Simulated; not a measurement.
**KTaO3: computed property card**

KTaO3:
```xyz
5
Lattice="3.9862 0.0000 0.0000 0.0000 3.9862 0.0000 0.0000 0.0000 3.9862" Properties=species:S:1:pos:R:3 pbc="T T T"
K      0.0000     0.0000     0.0000
Ta     1.9931     1.9931     1.9931
O      0.0000     1.9931     1.9931
O      1.9931     1.9931     0.0000
O      1.9931     0.0000     1.9931
```

Space group Pm-3m (No. 221), cubic perovskite; conventional cell a = b = c = 3.986 Å, α = β = γ = 90.00°.

Method: the unnamed program at the HSE06 level (PAW). Structure relaxed to zero pressure with the same functional. Other levels are named where they apply.

**Cell and energy**

Volume per atom: 12.67 Å³
Density: 7.03 g/cm³

**Electronic structure**

- Band gap: 3.58 eV (indirect)
- Valence-band maximum: at R
- Conduction-band minimum: at Γ
- Smallest direct gap on the standard path: 4.23 eV

**Mechanics**

Bulk modulus (Birch–Murnaghan fit): 212 GPa
Pressure derivative B′: 4.3

**Charges**

- Bader charges: K +0.84, Ta +3.10, O -1.31 e

Measured values beside these (the calculation is for a static lattice, so differences also hold thermal and zero-point effects unless the basis says static lattice):

| quantity | measured | HSE06 | basis and source |
|---|---|---|---|
| gap (eV) | 3.64 | 3.58 (no spin–orbit coupling) | indirect; temperature not stated; as given in Burak Himmetoglu, Anderson Janotti, Journal of Physics Condensed Matter (2016), arXiv:1601.06205 |
| B₀ (GPa) | 220 | 212 | temperature not stated; as given in S. Tinte, M. G. Stachiotti, C. O. Rodriguez et al., Physical review. B, Condensed matter (1998), arXiv:cond-mat/9809379 |

The HSE06 relaxation kept the symmetry of its start. No spin polarisation was allowed. The hybrid was solved on a coarse mesh, the path and, where they were found, the r²SCAN edge points; its band edges are the extreme levels among these. Scalar-relativistic: spin–orbit coupling is off unless named, which matters more the heavier the elements.

Potentials: the later of the program's two PAW sets.
